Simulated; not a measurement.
# H₂Cl (doublet): trial inputs and their diagnosis at distance Cl1–H2 along a hydrogen transfer = 1.320 Å

2 inputs are run for H₂Cl (doublet) as typed; the log has to tell whether the result can be used and what must change.

Method: the settings change from run to run; program: unnamed code, Gaussian basis.

## (1) The geometry

The geometry derives from fragments relaxed apart (PBE0/def2-TZVP) and kept rigid, so it is no stationary point. A hydrogen atom is moved between rigid fragments.

3 atoms, charge 0, spin multiplicity 2.

Atoms are counted from 1 here; the program's logs count them from 0.

Bond lengths: Cl1–H2 1.320 Å.

## (2) Input 1

The input, in.yaml:

```yaml
crystal:
  periodic: [false, false, false]
  atoms:
    - {symbol: Cl, position_ang: [0.000000, 0.000000, -0.641037]}
    - {symbol: H, position_ang: [0.000000, 0.000000, 0.057507]}
    - {symbol: H, position_ang: [0.000000, 0.000000, 0.583531]}
basis:
  gaussian: {orbitals: 6-31G}
magnetization: {spin_polarized: false, initial_magnetization: 1}
correlation: {method: fic_mrcisd_q_relaxed, electrons: outside_noble_gas, active_space: {window: {electrons: 3, orbitals: 9}, states: [{multiplicity: 2, weights: [1, 0.5, 1, 1]}], root: 0}}
```

Command:

```console
> dft run in.yaml --threads 1 --pin off --events-out ev --progress --plain --max-ram 2393MiB
```

Standard output, cut to the lines that bear on the results:

```text
Functional definition: HF
  name "HF"
  cite "Fock, Z. Phys. 61, 126 (1930) doi:10.1007/BF01340294"
  parent pbe
[...]
313 factors; integrals over basis functions are off by at most 8.6e-8 eV
[...]
a density is far from that of the atoms, so the factors are made again for it
329 factors; integrals over basis functions are off by at most 2.4e-8 eV
[...]
mean field -12500.59478913 eV, -459.3883852929 hartree, gradient 7.1e-7 eV, S^2 0.750000; 1 other end points of the search recorded, 0 dependent functions left out
reference -12500.59478913 eV, -459.3883852929 hartree; 10, 9 occupied and 7, 8 virtual orbitals, 329 factors
state -12500.69255225 eV, -459.3919780213 hartree
state -12495.07654041 eV, -459.1855933931 hartree
state -12490.10023978 eV, -459.0027177178 hartree
state -12487.91340587 eV, -458.9223530540 hartree
contracted CI cycle   1: correlation 0.00000000 eV, 0.0000000000 hartree, residual 9.86e0 eV
contracted CI cycle   2: correlation -1.26377497 eV, -0.0464428736 hartree, residual 1.66e0 eV
contracted CI cycle   3: correlation -1.30938560 eV, -0.0481190333 hartree, residual 4.59e-1 eV
contracted CI cycle   4: correlation -1.31250351 eV, -0.0482336143 hartree, residual 1.65e-1 eV
contracted CI cycle   5: correlation -1.31294731 eV, -0.0482499236 hartree, residual 5.46e-2 eV
contracted CI cycle   6: correlation -1.31299193 eV, -0.0482515633 hartree, residual 1.30e-2 eV
[...]
contracted CI cycle  18: correlation -1.31347791 eV, -0.0482694230 hartree, residual 6.45e-2 eV
contracted CI cycle  19: correlation -1.31349479 eV, -0.0482700432 hartree, residual 1.93e-2 eV
contracted CI cycle  20: correlation -1.31350443 eV, -0.0482703975 hartree, residual 2.69e-2 eV
contracted CI cycle  21: correlation -1.31350773 eV, -0.0482705187 hartree, residual 1.82e-2 eV
contracted CI cycle  22: correlation -1.31350334 eV, -0.0482703574 hartree, residual 1.41e-2 eV
contracted CI cycle  23: correlation -1.31350613 eV, -0.0482704598 hartree, residual 9.58e-3 eV
contracted CI cycle  24: correlation -1.31351096 eV, -0.0482706373 hartree, residual 2.85e-2 eV
contracted CI cycle  25: correlation -1.31352730 eV, -0.0482712380 hartree, residual 2.46e-1 eV
contracted CI cycle  26: correlation -1.31350753 eV, -0.0482705113 hartree, residual 4.50e-3 eV
contracted CI cycle  27: correlation -1.31350784 eV, -0.0482705227 hartree, residual 5.27e-3 eV
contracted CI cycle  28: correlation -1.31344231 eV, -0.0482681145 hartree, residual 8.78e-1 eV
contracted CI cycle  29: correlation -1.31350786 eV, -0.0482705236 hartree, residual 3.74e-3 eV
contracted CI cycle  30: correlation -1.31350799 eV, -0.0482705283 hartree, residual 1.61e-3 eV
contracted CI cycle  31: correlation -1.31350789 eV, -0.0482705246 hartree, residual 8.74e-3 eV
contracted CI cycle  32: correlation -1.31350791 eV, -0.0482705252 hartree, residual 6.30e-3 eV
contracted CI cycle  33: correlation -1.31350803 eV, -0.0482705298 hartree, residual 8.97e-4 eV
state -12487.91340587 eV, -458.9223530540 hartree; corrected -12489.25536123 eV, -458.9716690040 hartree
Total energy: -12502.03462265 eV, -459.4412981988 hartree
```

Run time: 7 s. Hardware: 1 thread of Arm Neoverse V1, shared host; peak memory 0.29 GiB.

**Diagnosis.** The run converged, which proves nothing about the input. The coordinates are scaled by the bohr-ångström factor. The shortest distance is 0.53 Å, against 0.99 Å in the geometry of step 1. Its energy belongs to another geometry. Cure: restore the coordinates in ångström.

## (3) Input 2

The input, in.yaml:

```yaml
crystal:
  periodic: [false, false, false]
  atoms:
    - {symbol: Cl, position_ang: [0.000000, 0.000000, -1.211333]}
    - {symbol: H, position_ang: [0.000000, 0.000000, 0.108667]}
    - {symbol: H, position_ang: [0.000000, 0.000000, 1.102667]}
basis:
  gaussian: {orbitals: pcseg-2}
magnetization: {spin_polarized: false, initial_magnetization: 7}
hamiltonian: {pseudopotentials: {relativity: scalar}}
correlation: {method: ccsd_t, electrons: valence}
accuracy: high
```

Launched as before.

Standard output, cut to the lines that bear on the results:

```text
Functional definition: HF
  name "HF"
  cite "Fock, Z. Phys. 61, 126 (1930) doi:10.1007/BF01340294"
  parent pbe
[...]
845 factors; integrals over basis functions are off by at most 3.6e-9 eV
[...]
mean field -12529.44054253 eV, -460.4484471783 hartree, gradient 5.7e-8 eV, S^2 15.750000; 16 other end points of the search recorded, 0 dependent functions left out
[...]
determinant -12529.44054253 eV, -460.4484471783 hartree, with singles and doubles -12533.36486546 eV, -460.5926633859 hartree
determinant -12529.42834556 eV, -460.4479989479 hartree, with singles and doubles -12533.39252704 eV, -460.5936799302 hartree
determinant -12527.37752232 eV, -460.3726325837 hartree, with singles and doubles -12531.28940889 eV, -460.5163917636 hartree
determinant -12526.35096730 eV, -460.3349073828 hartree, with singles and doubles -12530.22538618 eV, -460.4772896503 hartree
determinant -12529.44054253 eV, -460.4484471783 hartree, with singles and doubles -12533.38367584 eV, -460.5933546545 hartree
determinant -12529.42834556 eV, -460.4479989479 hartree, with singles and doubles -12533.45204472 eV, -460.5958671647 hartree
[...]
5 core orbitals not correlated: weight in the atoms' cores, before any rotation towards them, 1.000 or more for the frozen orbitals, at most 0.000 for the correlated occupied ones
reference -12529.42834556 eV, -460.4479989479 hartree; 8, 1 occupied and 49, 56 virtual orbitals, 845 factors
second order -3.23637350 eV of doubles, -0.03562901 eV of singles
cycle   1  -4.02369857 eV  change    5.9e-7 eV  update   1.8e-6
[...]
cycle  26  -4.02369679 eV  change  -2.3e-10 eV  update  3.1e-10
perturbative correction -0.12260468 eV, -0.0045056389 hartree
Total energy: -12533.57464704 eV, -460.6003727165 hartree
Relativity: scalar
```

Wall time 20 s (1 thread of Arm Neoverse V1, shared host); peak memory 0.26 GiB.

What is wrong: The run converged, which proves nothing about the input. Far too many unpaired electrons are asked for. Its energy belongs to the state of multiplicity 8, not to the doublet that was meant. Fix: set initial_magnetization to that of the wanted state.

## (4) Summary

```tsv
input	level	ended	cause	time
1	MRCISD+Q(relaxed)(3,9)/6-31G	converged	the coordinates are scaled by the bohr-ångström factor	7 s
2	CCSD(T) on ROHF/pcseg-2	converged	far too many unpaired electrons are asked for	20 s
```

2 converged. The input that converges on a wrong geometry or spin is the dangerous one: no error points at it, so geometry and ⟨S²⟩ have to be checked.
